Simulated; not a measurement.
# AlBH2 (singlet): the correlation ladder, cc-pVDZ

How much of the correlation energy of AlBH2 (singlet) does each wave-function method recover here?

The runs use an electronic-structure code, Gaussian basis; cc-pVDZ, core rule «outside noble gas», up to 6 orbitals frozen.

Plan: UHF; CCSD(T) on RHF; CCSD(T) on UHF; BCCD(T) on RHF; CISD; CCSDT(Q) on RHF; CCSDT(Q) on UHF; CCSDTQ on RHF; CCSDTQ on UHF; CASSCF and MRCISD+Q, 8 electrons in 10 orbitals; CASSCF and NEVPT2, 8 electrons in 10 orbitals.

9 further runs of the same task are left out: 3 for a known fault of the program, 6 set aside as unsound or not needed.

## (1) The system

The geometry is a PBE0/def2-TZVP stationary point (not a proven minimum) of the parent state, kept for this charge and spin.

4 atoms, charge 0, spin multiplicity 1.

Atoms are counted from 1 here; the program's logs count them from 0.

Bond lengths: B1–Al2 1.909 Å, B1–H3 1.183 Å, Al2–H4 1.571 Å. Angles: Al2–B1–H3 180.0°, B1–Al2–H4 180.0°.

In the tables R marks a restricted determinant and U an unrestricted one; 'valence' is the active space of 8 electrons in 10 orbitals; energies count from the table's Hartree-Fock row.

## (2) UHF

Contents of in.yaml:

```yaml
crystal:
  periodic: [false, false, false]
  atoms:
    - {symbol: B, position_ang: [0.000000, 0.000000, 1.051329]}
    - {symbol: Al, position_ang: [0.000000, 0.000000, -0.857484]}
    - {symbol: H, position_ang: [0.000000, 0.000000, 2.234417]}
    - {symbol: H, position_ang: [0.000000, 0.000000, -2.428262]}
basis:
  gaussian: {orbitals: cc-pVDZ}
magnetization: {spin_polarized: true, initial_magnetization: 0}
hamiltonian: {xc: hf}
output: {orbitals: {seedname: orbitals}}
```

On the command line:

```bash
> dft run in.yaml --threads 1 --pin off --events-out ev --progress --plain --max-ram 2816MiB --backend cpu
```

The program printed:

```text
Functional definition: HF
  name "HF"
  cite "Fock, Z. Phys. 61, 126 (1930) doi:10.1007/BF01340294"
  parent pbe
  exchange = exact_x
  correlation = 0
401 factors; integrals over basis functions are off by at most 9.7e-4 eV
mean field evaluation 1: about -7280.9853 eV, gradient 8.4e0 eV
mean field evaluation 2: about -7281.0168 eV, gradient 8.4e0 eV
mean field evaluation 4: about -7281.9295 eV, gradient 9.7e-1 eV
mean field evaluation 8: about -7281.9446 eV, gradient 1.5e-3 eV
mean field evaluation 16: about -7281.9709 eV, gradient 4.2e-1 eV
mean field evaluation 32: about -7281.9237 eV, gradient 6.2e-1 eV
mean field evaluation 64: about -7276.2295 eV, gradient 1.2e1 eV
mean field evaluation 96: about -7281.9644 eV, gradient 4.0e-1 eV
mean field -7282.84342980 eV, -267.6395595564 hartree, gradient 1.4e-5 eV, S^2 1.012418; 7 other end points of the search recorded, 0 dependent functions left out
reference -7282.84342980 eV, -267.6395595564 hartree; 10, 10 occupied and 32, 32 virtual orbitals, 401 factors
Total energy: -7282.84342980 eV, -267.6395595564 hartree
```

It took 0.67 s on 1 thread of AMD EPYC 7R13, shared host.

From the report: ⟨S²⟩ of the determinant 1.012 (pure singlet: 0.00). The determinant is far from a pure spin state, so its energy mixes those of several spin states (harmless only where they are near-degenerate, as at dissociation).

The unrestricted solution breaks the spin symmetry, so the restricted determinant is unstable here.

## (3) CCSD(T) on RHF

in.yaml, as its differences from that of step 2:

```diff
@@ -9,4 +9,3 @@
   gaussian: {orbitals: cc-pVDZ}
-magnetization: {spin_polarized: true, initial_magnetization: 0}
-hamiltonian: {xc: hf}
-output: {orbitals: {seedname: orbitals}}
+magnetization: {spin_polarized: false}
+correlation: {method: ccsd_t, electrons: outside_noble_gas}
```

The command is unchanged.

The program printed (excerpt; [...] marks lines left out):

```text
Functional definition: HF
  name "HF"
  cite "Fock, Z. Phys. 61, 126 (1930) doi:10.1007/BF01340294"
  parent pbe
[...]
401 factors; integrals over basis functions are off by at most 9.7e-4 eV
[...]
mean field -7281.94455706 eV, -267.6065265926 hartree, gradient 1.5e-6 eV, S^2 0.000000; 2 other end points of the search recorded, 0 dependent functions left out; unrestricted orbitals would lower it
6 core orbitals not correlated: weight in the atoms' cores, before any rotation towards them, 1.000 or more for the frozen orbitals, at most 0.000 for the correlated occupied ones
reference -7281.94455706 eV, -267.6065265926 hartree; 4, 4 occupied and 32, 32 virtual orbitals, 401 factors
second order -3.57547893 eV of doubles, -0.00000000 eV of singles
cycle   1  -4.20623201 eV  change   -6.3e-1 eV  update   7.6e-2
[...]
cycle  13  -4.52691929 eV  change    5.1e-6 eV  update   4.5e-6
perturbative correction -0.17282111 eV, -0.0063510587 hartree
Total energy: -7286.64429746 eV, -267.7792388668 hartree
```

Run time: 0.49 s. Hardware: 1 thread of AMD EPYC 7R13, shared host.

From the report: correlation -4.6997 eV; T1 0.017; largest double amplitude 0.14.

## (4) CCSD(T) on UHF

in.yaml, as its differences from that of step 3:

```diff
@@ -9,3 +9,3 @@
   gaussian: {orbitals: cc-pVDZ}
-magnetization: {spin_polarized: false}
+magnetization: {spin_polarized: true, initial_magnetization: 0}
 correlation: {method: ccsd_t, electrons: outside_noble_gas}
```

Launched as before.

The program printed (excerpt; [...] marks lines left out):

```text
Functional definition: HF
  name "HF"
  cite "Fock, Z. Phys. 61, 126 (1930) doi:10.1007/BF01340294"
  parent pbe
[...]
401 factors; integrals over basis functions are off by at most 9.7e-4 eV
[...]
mean field -7282.84342980 eV, -267.6395595564 hartree, gradient 3.0e-6 eV, S^2 1.012418; 18 other end points of the search recorded, 0 dependent functions left out
determinant -7282.84342980 eV, -267.6395595564 hartree, with singles and doubles -7286.96833862 eV, -267.7911471598 hartree
determinant -7281.97763104 eV, -267.6077420390 hartree, with singles and doubles -7286.45336429 eV, -267.7722222023 hartree
determinant -7281.94455706 eV, -267.6065265926 hartree, with singles and doubles -7286.46502569 eV, -267.7726507509 hartree
determinant -7279.68946693 eV, -267.5236535589 hartree, with singles and doubles -7283.77020267 eV, -267.6736178315 hartree
determinant -7282.84342980 eV, -267.6395595564 hartree, with singles and doubles -7286.97885899 eV, -267.7915337762 hartree
determinant -7281.97763104 eV, -267.6077420390 hartree, with singles and doubles -7286.46049131 eV, -267.7724841154 hartree
determinant -7281.94455706 eV, -267.6065265926 hartree, with singles and doubles -7286.47147268 eV, -267.7728876732 hartree
6 core orbitals not correlated: weight in the atoms' cores, before any rotation towards them, 1.000 or more for the frozen orbitals, at most 0.000 for the correlated occupied ones
reference -7282.84342980 eV, -267.6395595564 hartree; 4, 4 occupied and 32, 32 virtual orbitals, 401 factors
second order -3.23401879 eV of doubles, -0.00000000 eV of singles
cycle   1  -4.13543071 eV  change   -1.5e-6 eV  update   2.5e-6
perturbative correction -0.16667154 eV, -0.0061250661 hartree
WARN: the results are in doubt because among natural orbitals full CI differs from the method by +0.603 eV
Total energy: -7287.14553204 eV, -267.7976588980 hartree
In doubt: among natural orbitals full CI differs from the method by +0.603 eV
```

It took 7 s on 1 thread of AMD EPYC 7R13, shared host.

From the report: ⟨S²⟩ of the determinant 1.012 (pure singlet: 0.00); correlation -4.3021 eV; T1 0.016; largest double amplitude 0.13. The determinant is far from a pure spin state, so its energy mixes those of several spin states (harmless only where they are near-degenerate, as at dissociation). The program marks this result as in doubt; its last lines say why.

## (5) BCCD(T) on RHF

in.yaml, as its differences from that of step 4:

```diff
@@ -9,3 +9,3 @@
   gaussian: {orbitals: cc-pVDZ}
-magnetization: {spin_polarized: true, initial_magnetization: 0}
-correlation: {method: ccsd_t, electrons: outside_noble_gas}
+magnetization: {spin_polarized: false}
+correlation: {method: bccd_t, electrons: outside_noble_gas}
```

The command is unchanged.

The program printed (excerpt; [...] marks lines left out):

```text
Functional definition: HF
  name "HF"
  cite "Fock, Z. Phys. 61, 126 (1930) doi:10.1007/BF01340294"
  parent pbe
[...]
401 factors; integrals over basis functions are off by at most 9.7e-4 eV
[...]
mean field -7281.94455706 eV, -267.6065265926 hartree, gradient 1.5e-6 eV, S^2 0.000000; 2 other end points of the search recorded, 0 dependent functions left out; unrestricted orbitals would lower it
6 core orbitals not correlated: weight in the atoms' cores, before any rotation towards them, 1.000 or more for the frozen orbitals, at most 0.000 for the correlated occupied ones
reference -7281.94455706 eV, -267.6065265926 hartree; 4, 4 occupied and 32, 32 virtual orbitals, 401 factors
second order -3.57547893 eV of doubles, -0.00000000 eV of singles
cycle   1  -4.21993393 eV  change   -6.4e-1 eV  update   7.6e-2
[...]
cycle  14  -4.52027592 eV  change    4.4e-6 eV  update   1.7e-6
perturbative correction -0.17923645 eV, -0.0065868179 hartree
Total energy: -7286.64406942 eV, -267.7792304864 hartree
```

Wall time 0.85 s (1 thread of AMD EPYC 7R13, shared host).

From the report: correlation -4.6995 eV; largest double amplitude 0.14.

## (6) CISD

in.yaml, as its differences from that of step 5:

```diff
@@ -9,3 +9,2 @@
   gaussian: {orbitals: cc-pVDZ}
-magnetization: {spin_polarized: false}
-correlation: {method: bccd_t, electrons: outside_noble_gas}
+correlation: {active_space: {ras: {orbitals: [4, 0, 32], electrons: 8, max_holes: 2, max_particles: 2}, fixed_orbitals: true}}
```

Same command.

The program printed:

```text
Functional definition: HF
  name "HF"
  cite "Fock, Z. Phys. 61, 126 (1930) doi:10.1007/BF01340294"
  parent pbe
  exchange = exact_x
  correlation = 0
401 factors; integrals over basis functions are off by at most 9.7e-4 eV
mean field evaluation 1: about -7281.0197 eV, gradient 1.2e1 eV
mean field evaluation 2: about -7281.0203 eV, gradient 1.2e1 eV
mean field evaluation 4: about -7281.9304 eV, gradient 1.4e0 eV
mean field evaluation 8: about -7281.9446 eV, gradient 1.0e-3 eV
mean field evaluation 16: about -7281.9446 eV, gradient 2.1e-4 eV
mean field -7281.94455706 eV, -267.6065265926 hartree, gradient 1.5e-6 eV, S^2 0.000000; 2 other end points of the search recorded, 0 dependent functions left out
reference -7281.94455706 eV, -267.6065265926 hartree; 10, 10 occupied and 32, 32 virtual orbitals, 401 factors
state -7286.13484145 eV, -267.7605167036 hartree
Total energy: -7286.13484145 eV, -267.7605167036 hartree
```

Run time: 0.89 s. Hardware: 1 thread of AMD EPYC 7R13, shared host.

From the report: 6,633 determinants.

## (7) CCSDT(Q) on RHF

in.yaml, as its differences from that of step 6:

```diff
@@ -9,2 +9,3 @@
   gaussian: {orbitals: cc-pVDZ}
-correlation: {active_space: {ras: {orbitals: [4, 0, 32], electrons: 8, max_holes: 2, max_particles: 2}, fixed_orbitals: true}}
+magnetization: {spin_polarized: false}
+correlation: {method: ccsdt_q, electrons: outside_noble_gas}
```

Launched as before.

The program printed (excerpt; [...] marks lines left out):

```text
Functional definition: HF
  name "HF"
  cite "Fock, Z. Phys. 61, 126 (1930) doi:10.1007/BF01340294"
  parent pbe
[...]
743 factors; integrals over basis functions are off by at most 1.7e-7 eV
[...]
mean field -7281.94458190 eV, -267.6065275055 hartree, gradient 1.5e-6 eV, S^2 0.000000; 2 other end points of the search recorded, 0 dependent functions left out; unrestricted orbitals would lower it
6 core orbitals not correlated: weight in the atoms' cores, before any rotation towards them, 1.000 or more for the frozen orbitals, at most 0.000 for the correlated occupied ones
reference -7281.94458190 eV, -267.6065275055 hartree; 4, 4 occupied and 32, 32 virtual orbitals, 743 factors
second order -3.57550885 eV of doubles, -0.00000000 eV of singles
cycle   1  -4.20623105 eV  change   -6.3e-1 eV  update   8.5e-2
[...]
cycle  22  -4.82432170 eV  change   -5.3e-7 eV  update   2.5e-7
perturbative correction -0.05676029 eV, -0.0020859022 hartree
WARN: these amplitudes may be one of several solutions (largest doubles amplitude 0.71, level shift 0.00 eV)
Total energy: -7286.82566389 eV, -267.7859039600 hartree
```

Run time: 3 s. Hardware: 1 thread of AMD EPYC 7R13, shared host.

From the report: correlation -4.8811 eV; T1 0.017; largest double amplitude 0.71. The report flags that the cluster equations may have other roots.

## (8) CCSDT(Q) on UHF

in.yaml, as its differences from that of step 7:

```diff
@@ -9,3 +9,3 @@
   gaussian: {orbitals: cc-pVDZ}
-magnetization: {spin_polarized: false}
+magnetization: {spin_polarized: true, initial_magnetization: 0}
 correlation: {method: ccsdt_q, electrons: outside_noble_gas}
```

Same command.

The program printed (excerpt; [...] marks lines left out):

```text
Functional definition: HF
  name "HF"
  cite "Fock, Z. Phys. 61, 126 (1930) doi:10.1007/BF01340294"
  parent pbe
[...]
743 factors; integrals over basis functions are off by at most 1.7e-7 eV
[...]
mean field -7282.84346154 eV, -267.6395607230 hartree, gradient 2.6e-6 eV, S^2 1.012418; 18 other end points of the search recorded, 0 dependent functions left out
determinant -7282.84346154 eV, -267.6395607230 hartree, with singles and doubles -7286.96836463 eV, -267.7911481156 hartree
determinant -7281.97765701 eV, -267.6077429932 hartree, with singles and doubles -7286.45338596 eV, -267.7722229987 hartree
determinant -7281.94458190 eV, -267.6065275055 hartree, with singles and doubles -7286.46504819 eV, -267.7726515775 hartree
determinant -7279.68950543 eV, -267.5236549737 hartree, with singles and doubles -7283.77024260 eV, -267.6736192988 hartree
determinant -7282.84346154 eV, -267.6395607230 hartree, with singles and doubles -7286.97888588 eV, -267.7915347646 hartree
determinant -7281.97765701 eV, -267.6077429932 hartree, with singles and doubles -7286.46051362 eV, -267.7724849354 hartree
determinant -7281.94458190 eV, -267.6065275055 hartree, with singles and doubles -7286.47149530 eV, -267.7728885045 hartree
6 core orbitals not correlated: weight in the atoms' cores, before any rotation towards them, 1.000 or more for the frozen orbitals, at most 0.000 for the correlated occupied ones
reference -7282.84346154 eV, -267.6395607230 hartree; 4, 4 occupied and 32, 32 virtual orbitals, 743 factors
second order -3.23403646 eV of doubles, -0.00000000 eV of singles
cycle   1  -3.84290999 eV  change   -6.1e-1 eV  update   7.7e-2
[...]
cycle  24  -4.50166514 eV  change   -8.5e-7 eV  update   2.1e-7
perturbative correction -0.06140341 eV, -0.0022565337 hartree
WARN: the results are in doubt because among natural orbitals full CI differs from the method by +0.683 eV
Total energy: -7287.40653009 eV, -267.8072503992 hartree
In doubt: among natural orbitals full CI differs from the method by +0.683 eV
```

Run time: 20 s. Hardware: 1 thread of AMD EPYC 7R13, shared host; peak memory 0.26 GiB.

From the report: ⟨S²⟩ of the determinant 1.012 (pure singlet: 0.00); correlation -4.5631 eV; T1 0.016; largest double amplitude 0.67. The determinant is far from a pure spin state, so its energy mixes those of several spin states (harmless only where they are near-degenerate, as at dissociation). Mind the lines of doubt at the end of the log.

[end of part 1 of 2]
